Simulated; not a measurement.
**CH₄AlO+: functionals against CCSD(T) at one geometry**

Aim: energy, forces and dipole at a structure displaced at random from a GFN2-xTB minimum, from CCSD(T) and from density functionals.

Computed with an electronic-structure code, Gaussian basis. Level: single points in def2-TZVPP.

Cores are frozen in the correlated methods.

## Step 1: Starting geometry

SMILES `[OH+]=[CH][AlH2]`, 7 atoms, charge 1, spin multiplicity 1.

Atoms are counted from 1 here; the program's logs count them from 0.

Bond lengths: O1–C2 1.345 Å, O1–H4 0.918 Å, C2–Al3 2.123 Å, C2–H5 1.125 Å, Al3–H6 1.384 Å, Al3–H7 1.529 Å. Angles: C2–O1–H4 127.7°, O1–C2–Al3 92.6°, O1–C2–H5 116.3°, Al3–C2–H5 150.7°, C2–Al3–H6 113.9°, C2–Al3–H7 111.3°, H6–Al3–H7 133.7°.

Coordinates:

```
O    -0.7393   -0.9443   -0.5000
C    -0.7111    0.3953   -0.3866
Al    1.0493    0.3534    0.7998
H    -1.3072   -1.4529   -1.0118
H    -1.4852    0.9622   -0.9746
H     1.5113    1.6066    1.1630
H     1.6529   -1.0509    0.8499
```

## Step 2: CCSD(T)/def2-TZVPP

File run/in.yaml:

```yaml
crystal:
  periodic: [false, false, false]
  atoms:
    - {symbol: O, position_ang: [-0.739300, -0.944300, -0.500000]}
    - {symbol: C, position_ang: [-0.711100, 0.395300, -0.386600]}
    - {symbol: Al, position_ang: [1.049300, 0.353400, 0.799800]}
    - {symbol: H, position_ang: [-1.307200, -1.452900, -1.011800]}
    - {symbol: H, position_ang: [-1.485200, 0.962200, -0.974600]}
    - {symbol: H, position_ang: [1.511300, 1.606600, 1.163000]}
    - {symbol: H, position_ang: [1.652900, -1.050900, 0.849900]}
basis:
  gaussian: {orbitals: def2-TZVPP}
total_charge: 1
correlation: {method: ccsd_t}
output: {forces: true}
```

No record of the launch command was kept for these runs.

Standard output (excerpt; [...] marks lines left out):

```text
Functional definition: HF
  name "HF"
  cite "Fock, Z. Phys. 61, 126 (1930) doi:10.1007/BF01340294"
  parent pbe
[...]
959 factors; integrals over basis functions are off by at most 1.1e-3 eV
[...]
mean field -9705.99541349 eV, -356.6887524858 hartree, gradient 2.2e-6 eV, S^2 0.000000; 0 other end points of the search recorded, 0 dependent functions left out
7 core orbitals not correlated: weight in the atoms' cores, before any rotation towards them, 1.000 or more for the frozen orbitals, at most 0.000 for the correlated occupied ones
reference -9705.99541349 eV, -356.6887524858 hartree; 8, 8 occupied and 145, 145 virtual orbitals, 959 factors
second order -12.25662612 eV of doubles, -0.00000000 eV of singles
cycle   1  -12.58404375 eV  change   -3.3e-1 eV  update   1.0e-1
[...]
cycle  13  -13.10035310 eV  change   -3.1e-6 eV  update   3.4e-6
perturbative correction -0.49109789 eV, -0.0180475144 hartree
[...]
Total energy: -9719.58686448 eV, -357.1882290969 hartree
Atom 0 at    -0.739300    -0.944300    -0.500000 Å, force     2.298848     3.921587     2.179072 eV/Å
Atom 1 at    -0.711100     0.395300    -0.386600 Å, force    -0.435173    -3.174994    -0.743676 eV/Å
Atom 2 at     1.049300     0.353400     0.799800 Å, force    -0.870257    -2.092579    -0.907777 eV/Å
Atom 3 at    -1.307200    -1.452900    -1.011800 Å, force    -2.661170    -1.044623    -2.165622 eV/Å
Atom 4 at    -1.485200     0.962200    -0.974600 Å, force     0.605900    -0.537885     0.531449 eV/Å
Atom 5 at     1.511300     1.606600     1.163000 Å, force     1.131407     3.374435     1.090202 eV/Å
Atom 6 at     1.652900    -1.050900     0.849900 Å, force    -0.069555    -0.445941     0.016351 eV/Å
Dipole moment:    -0.629875    -0.008010    -0.374441 e Å
```

It took 44 s on 4 threads, shared host; peak memory 2.2 GiB.

## Step 3: PBE0-D4/def2-TZVPP

Edit run/in.yaml of step 2 so:

```diff
@@ -13,3 +13,3 @@
 total_charge: 1
-correlation: {method: ccsd_t}
-output: {forces: true}
+hamiltonian: {xc: pbe0, dispersion: d4}
+output: {forces: true, orbitals: {seedname: orbitals}}
```

The log in run was not kept; the run's report gives a total energy of -9730.534232 eV.

It took 1.2 s on 4 threads, shared host; peak memory 0.26 GiB.

## Step 4: wB97M-V/def2-TZVPP

Edit run/in.yaml of step 3 so:

```diff
@@ -13,3 +13,3 @@
 total_charge: 1
-hamiltonian: {xc: pbe0, dispersion: d4}
-output: {forces: true, orbitals: {seedname: orbitals}}
+hamiltonian: {xc: {name: wB97M-V}}
+output: {forces: true}
```

Standard output (excerpt; [...] marks lines left out):

```text
Functional definition: wB97M-V
  name "wB97M-V"
  cite "Mardirossian & Head-Gordon, J. Chem. Phys. 144, 214110 (2016) doi:10.1063/1.4952647"
  cite "Becke, J. Chem. Phys. 107, 8554 (1997) doi:10.1063/1.475007"
  cite "Vydrov & Van Voorhis, J. Chem. Phys. 133, 244103 (2010) doi:10.1063/1.3521275"
  # Of w^i u^j: cxij and so on, Table III.
[...]
  gx(w, u) = 1 - cx + cx01*u + cx10*w
  gss(w, u) = css00 + css04*u^4 + css10*w + css20*w^2 + css43*w^4*u^3
  gos(w, u) = cos00 + cos10*w + (cos20 + cos21*u)*w^2 + (cos60 + cos61*u)*w^6
[...]
      + integral(e_c_pw_mod_opposite_spin*gos(b97_w_opposite, b97_u_opposite)) + vv10(b, c)
839 factors; their error is unknown
213 factors; integrals over basis functions are off by at most 1.0e-5 eV
[...]
mean field -9735.62860925 eV, -357.7777523438 hartree, gradient 4.2e-5 eV, S^2 0.000000; 0 other end points of the search recorded, 0 dependent functions left out
[...]
reference -9735.62865927 eV, -357.7777541820 hartree; 15, 15 occupied and 145, 145 virtual orbitals, 839 factors
Total energy: -9735.62865927 eV, -357.7777541820 hartree
Atom 0 at    -0.739300    -0.944300    -0.500000 Å, force     2.236159     4.464120     2.161344 eV/Å
Atom 1 at    -0.711100     0.395300    -0.386600 Å, force    -0.430846    -3.613118    -0.771284 eV/Å
Atom 2 at     1.049300     0.353400     0.799800 Å, force    -0.762098    -2.103987    -0.847823 eV/Å
Atom 3 at    -1.307200    -1.452900    -1.011800 Å, force    -2.590649    -1.083868    -2.113959 eV/Å
Atom 4 at    -1.485200     0.962200    -0.974600 Å, force     0.607299    -0.563583     0.533154 eV/Å
Atom 5 at     1.511300     1.606600     1.163000 Å, force     1.069277     3.238545     1.038390 eV/Å
Atom 6 at     1.652900    -1.050900     0.849900 Å, force    -0.129141    -0.338110     0.000178 eV/Å
Dipole moment:    -0.619760     0.010591    -0.370359 e Å
```

It took 3.6 s on 4 threads, shared host; peak memory 0.35 GiB.

## Step 5: r2SCAN-D4/def2-TZVPP

Edit run/in.yaml of step 4 so:

```diff
@@ -13,3 +13,3 @@
 total_charge: 1
-hamiltonian: {xc: {name: wB97M-V}}
+hamiltonian: {xc: r2scan, dispersion: d4}
 output: {forces: true}
```

The log in run was not kept; the run's report gives a total energy of -9734.693400 eV.

Wall time 1.9 s (4 threads, shared host); peak memory 0.17 GiB.

## Step 6: PBE-D4/def2-TZVPP

Edit run/in.yaml of step 5 so:

```diff
@@ -13,3 +13,3 @@
 total_charge: 1
-hamiltonian: {xc: r2scan, dispersion: d4}
+hamiltonian: {xc: pbe, dispersion: d4}
 output: {forces: true}
```

The log in run was not kept; the run's report gives a total energy of -9729.824850 eV.

Run time: 0.91 s. Hardware: 4 threads, shared host; peak memory 0.15 GiB.

## Step 7: SPW92/def2-TZVPP

Edit run/in.yaml of step 6 so:

```diff
@@ -13,3 +13,3 @@
 total_charge: 1
-hamiltonian: {xc: pbe, dispersion: d4}
+hamiltonian: {xc: lda}
 output: {forces: true}
```

The log in run was not kept; the run's report gives a total energy of -9683.060762 eV.

Run time: 0.8 s. Hardware: 4 threads, shared host; peak memory 0.14 GiB.

## Step 8: BHLYP-D4/def2-TZVPP

Edit run/in.yaml of step 7 so:

```diff
@@ -13,3 +13,3 @@
 total_charge: 1
-hamiltonian: {xc: lda}
+hamiltonian: {xc: {name: BHLYP}, dispersion: d4}
 output: {forces: true}
```

Standard output (excerpt; [...] marks lines left out):

```text
Functional definition: BHLYP
  name "BHLYP"
  cite "Becke, J. Chem. Phys. 98, 1372 (1993) doi:10.1063/1.464304"
  cite "Becke, Phys. Rev. A 38, 3098 (1988) doi:10.1103/PhysRevA.38.3098"
  cite "Lee, Yang & Parr, Phys. Rev. B 37, 785 (1988) doi:10.1103/PhysRevB.37.785"
[...]
939 factors; their error is unknown
[...]
mean field -9735.71892413 eV, -357.7810713546 hartree, gradient 2.0e-5 eV, S^2 0.000000; 0 other end points of the search recorded, 0 dependent functions left out
[...]
reference -9735.71908552 eV, -357.7810772854 hartree; 15, 15 occupied and 145, 145 virtual orbitals, 939 factors
Total energy: -9735.81223812 eV, -357.7845005804 hartree
Atom 0 at    -0.739300    -0.944300    -0.500000 Å, force     1.885417     4.840769     1.906976 eV/Å
Atom 1 at    -0.711100     0.395300    -0.386600 Å, force    -0.552511    -4.195501    -0.940185 eV/Å
Atom 2 at     1.049300     0.353400     0.799800 Å, force    -0.802180    -2.105996    -0.902606 eV/Å
Atom 3 at    -1.307200    -1.452900    -1.011800 Å, force    -2.262677    -0.796844    -1.818980 eV/Å
Atom 4 at    -1.485200     0.962200    -0.974600 Å, force     0.814539    -0.679035     0.702946 eV/Å
Atom 5 at     1.511300     1.606600     1.163000 Å, force     1.060807     3.213212     1.040355 eV/Å
Atom 6 at     1.652900    -1.050900     0.849900 Å, force    -0.143394    -0.276605     0.011494 eV/Å
Dipole moment:    -0.628636     0.043643    -0.371219 e Å
```

Wall time 1.4 s (4 threads, shared host); peak memory 0.27 GiB.

## Step 9: Side by side

| method | RMS force component (eV/Å) | RMS error against CCSD(T) (eV/Å) | angle to CCSD(T) forces (°) |
| --- | --- | --- | --- |
| CCSD(T) | 1.826 | reference | reference |
| PBE0-D4 | 1.964 | 0.230 | 5.6 |
| wB97M-V | 1.894 | 0.163 | 4.6 |
| r2SCAN-D4 | 1.888 | 0.109 | 2.8 |
| PBE-D4 | 1.924 | 0.192 | 5.0 |
| SPW92 | 2.133 | 0.415 | 8.1 |
| BHLYP-D4 | 1.935 | 0.358 | 10.4 |

Energy less the free neutral atoms in their ground states at the same level (atoms from separate runs):

Differences are taken before rounding.

| method | rung | energy less atoms (kJ/mol) | from CCSD(T) (kJ/mol) |
| --- | --- | --- | --- |
| SPW92 | LDA | -1672.8 | -347.2 |
| PBE-D4 | GGA | -1398.7 | -73.0 |
| r2SCAN-D4 | meta-GGA | -1369.3 | -43.6 |
| PBE0-D4 | hybrid | -1348.0 | -22.4 |
| BHLYP-D4 | hybrid | -1303.0 | +22.7 |
| wB97M-V | range-separated hybrid | -1392.4 | -66.8 |
| Hartree-Fock | wavefunction | -806.1 | +519.6 |
| MP2 | wavefunction | -1349.7 | -24.0 |
| CCSD | wavefunction | -1294.1 | +31.6 |
| CCSD(T) | wavefunction | -1325.7 | 0 |

What each level took, beside its miss in the forces (shared host):

| method | time | RMS force error (eV/Å) |
| --- | --- | --- |
| CCSD(T) | 44 s | 0 |
| PBE0-D4 | 1.2 s | 0.230 |
| wB97M-V | 3.6 s | 0.163 |
| r2SCAN-D4 | 1.9 s | 0.109 |
| PBE-D4 | 0.91 s | 0.192 |
| SPW92 | 0.8 s | 0.415 |
| BHLYP-D4 | 1.4 s | 0.358 |

## Step 10: Outcome

| quantity | value |
| --- | --- |
| energy less free atoms, CCSD(T)/def2-TZVPP | -1325.7 kJ/mol |
| RMS force component | 1.826 to 2.133 eV/Å over the methods |
| RMS force error | PBE0-D4 0.230, wB97M-V 0.163, r2SCAN-D4 0.109, PBE-D4 0.192, SPW92 0.415, BHLYP-D4 0.358 eV/Å |
| HOMO and LUMO, PBE0-D4 | -13.78 and -9.48 eV |
| T1 diagnostic | 0.020 |

What this shows: Against CCSD(T) the functionals' energies less atoms differ by -347.2 to +22.7 kJ/mol, PBE-D4 by -73.0 kJ/mol. CCSD(T) in triple zeta still lacks some correlation energy of the bonds, so part of these gaps is its own basis error and they don't rank the functionals. On forces the order runs from r2SCAN-D4 to SPW92. Frozen-core CCSD(T) forces in triple zeta carry basis errors of their own, and this is one geometry, so small gaps rank nothing.
